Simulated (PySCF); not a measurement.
**NH3 (ammonia): M06-2X/def2-TZVPPD**

Aim: the vertical singlet–triplet gap of NH3 (ammonia) at M06-2X/def2-TZVPPD, from 2 runs. Input form: a Python script.

The calculation is run with PySCF 2.14.0.

4 further runs of the same task are left out: 4 set aside as unsound or not needed.

### 1 Starting point

The species is NH3 (4 atoms), meant as a singlet with charge 0. As SMILES, `N`. The coordinates come from a GFN2-xTB relaxation.

Bond lengths: N1–H2 1.013 Å, N1–H3 1.013 Å, N1–H4 1.013 Å. Angles: H2–N1–H3 107.7°, H2–N1–H4 107.7°, H3–N1–H4 107.7°.

### 2 A single-point energy at M06-2X/def2-TZVPPD

geometry.xyz

```xyz
4
H3N
N     -0.068160     0.242830     0.108060
H      0.491930    -0.300470     0.753380
H     -0.891960    -0.300620    -0.118350
H      0.468190     0.358250    -0.743090
```

job.py

```python
from pyscf import gto, dft

mol = gto.M(
    atom='geometry.xyz',
    verbose=3,
    basis='def2-tzvppd',
    max_memory=1860,
)

mf = dft.RKS(mol)
mf.xc = 'm06-2x'
mf.conv_tol = 1e-10
mf.grids.level = 5
mf.kernel()
if not mf.converged:
    mf = mf.newton().run(mf.mo_coeff, mf.mo_occ)

etot = mf.e_tot
print('E = %.10f Eh' % etot)
```

Started as:

```
OMP_NUM_THREADS=1 python job.py
```

The log of the run:

```text
converged SCF energy = -56.5531449834319
E = -56.5531449834 Eh
```

Wall time 13 s (1 thread of Arm Neoverse V1, shared host); peak memory 0.48 GiB.

### 3 The triplet, same level

calc.py

```python
from pyscf import gto, dft

system = gto.M(
    atom='''
N       -0.068160       0.242830       0.108060
H        0.491930      -0.300470       0.753380
H       -0.891960      -0.300620      -0.118350
H        0.468190       0.358250      -0.743090
''',
    verbose=4,
    max_memory=1860,
    charge=0,
    spin=2,
    basis='def2-tzvppd',
)

myscf = dft.UKS(system)
myscf.xc = 'm06-2x'
myscf.grids.level = 5
myscf.conv_tol = 1e-10
myscf.kernel()
if not myscf.converged:
    myscf = myscf.newton().run(myscf.mo_coeff, myscf.mo_occ)

etot = myscf.e_tot
print('Final energy', etot)
```

Started as:

```
OMP_NUM_THREADS=1 python calc.py
```

The log of the run:

```text
PySCF version 2.14.0

[INPUT] num. atoms = 4
[INPUT] num. electrons = 10
[INPUT] charge = 0
[INPUT] spin (= nelec alpha-beta = 2S) = 2
[INPUT] symmetry False subgroup None
[INPUT] Mole.unit = angstrom
[INPUT] Symbol           X                Y                Z      unit          X                Y                Z       unit  Magmom
[INPUT]  1 N     -0.068160000000   0.242830000000   0.108060000000 AA   -0.128803732650   0.458882194828   0.204203805021 Bohr   0.0
[INPUT]  2 H      0.491930000000  -0.300470000000   0.753380000000 AA    0.929612972457  -0.567806008648   1.423681867725 Bohr   0.0
[INPUT]  3 H     -0.891960000000  -0.300620000000  -0.118350000000 AA   -1.685560114067  -0.568089467567  -0.223649086842 Bohr   0.0
[INPUT]  4 H      0.468190000000   0.358250000000  -0.743090000000 AA    0.884750874260   0.676994384125  -1.404236585903 Bohr   0.0

nuclear repulsion = 11.9453068760726
number of shells = 34
number of NR pGTOs = 109
number of NR cGTOs = 88
basis = def2-tzvppd
ecp = {}

******** <class 'pyscf.dft.uks.UKS'> ********
method = UKS
initial guess = minao
damping factor = 0
level_shift factor = 0
DIIS = <class 'pyscf.scf.diis.CDIIS'>
diis_start_cycle = 1
diis_space = 8
diis_damp = 0
SCF conv_tol = 1e-10
SCF conv_tol_grad = None
SCF max_cycles = 50
direct_scf = True
direct_scf_tol = 1e-13
number electrons alpha = 6  beta = 4
XC library pyscf.dft.libxc version 7.0.0
    S. Lehtola, C. Steigemann, M. J.T. Oliveira, and M. A.L. Marques.,  SoftwareX 7, 1–5 (2018)
XC functionals = m06-2x
    Y. Zhao and D. G. Truhlar.,  Theor. Chem. Acc. 120, 215 (2008)
    Y. Zhao and D. G. Truhlar.,  Theor. Chem. Acc. 120, 215 (2008)
radial grids:
    Treutler-Ahlrichs [JCP 102, 346 (1995); DOI:10.1063/1.469408] (M4) radial grids

becke partition: Becke, JCP 88, 2547 (1988); DOI:10.1063/1.454033
pruning grids: <function nwchem_prune>
grids dens level: 5
symmetrized grids: False
atomic radii adjust function: <function treutler_atomic_radii_adjust>
small_rho_cutoff = 0
Set gradient conv threshold to 1e-05
tot grids = 112736
init E= -56.4339335512012
[... the frontier-level lines of each cycle are left out ...]


cycle= 1 E= -56.2855814826225  delta_E= 0.148  |g|=  0.2  |ddm|= 42.6


cycle= 2 E= -56.301009745496  delta_E= -0.0154  |g|= 0.168  |ddm|= 23.9


cycle= 3 E= -56.3119878494322  delta_E= -0.011  |g|= 0.0197  |ddm|= 1.29


cycle= 4 E= -56.3125188378359  delta_E= -0.000531  |g|= 0.00655  |ddm|= 3.24


cycle= 5 E= -56.3126044562733  delta_E= -8.56e-05  |g|= 0.00304  |ddm|= 1.19


cycle= 6 E= -56.3126209134804  delta_E= -1.65e-05  |g|= 0.000914  |ddm|= 0.496


cycle= 7 E= -56.3126231778241  delta_E= -2.26e-06  |g|= 0.000289  |ddm|= 0.127


cycle= 8 E= -56.3126234894022  delta_E= -3.12e-07  |g|= 9.17e-05  |ddm|= 0.0478


cycle= 9 E= -56.3126235224509  delta_E= -3.3e-08  |g|= 1.76e-05  |ddm|= 0.0147


cycle= 10 E= -56.3126235233494  delta_E= -8.99e-10  |g|= 2.56e-06  |ddm|= 0.00273


cycle= 11 E= -56.3126235233615  delta_E= -1.22e-11  |g|= 1.05e-06  |ddm|= 0.000311


Extra cycle  E= -56.3126235233628  delta_E= -1.24e-12  |g|= 5.22e-07  |ddm|= 3.87e-05
converged SCF energy = -56.3126235233628  <S^2> = 2.0040637  2S+1 = 3.0027079
Final energy -56.31262352336275
```

Wall time 30 s (1 thread of Arm Neoverse V1, shared host); peak memory 0.49 GiB.

### 4 Summary of results

Level: M06-2X/def2-TZVPPD.

| quantity | value |
| --- | --- |
| singlet: total energy | -56.55314 Eh |
| singlet: dipole moment | 1.49 D |
| singlet: HOMO energy | -9.22 eV |
| singlet: LUMO energy | 0.61 eV |
| singlet: HOMO–LUMO gap | 9.84 eV |
| triplet: total energy | -56.31262 Eh |
| triplet: dipole moment | 0.77 D |
| triplet: HOMO energy (highest over α and β) | -3.41 eV |
| triplet: ⟨S²⟩ | 2.004 |
| vertical energy of the triplet above the singlet | 6.545 eV |

What this shows: At this shape the triplet lies 6.54 eV (151 kcal/mol) above the singlet. Mulliken charges (singlet) run from -0.53 on N1 to +0.18 on H3; in a basis this large or diffuse they mean little. Mulliken charges (triplet) run from -2.56 on N1 to +0.85 on H2; in a basis this large or diffuse they mean little.
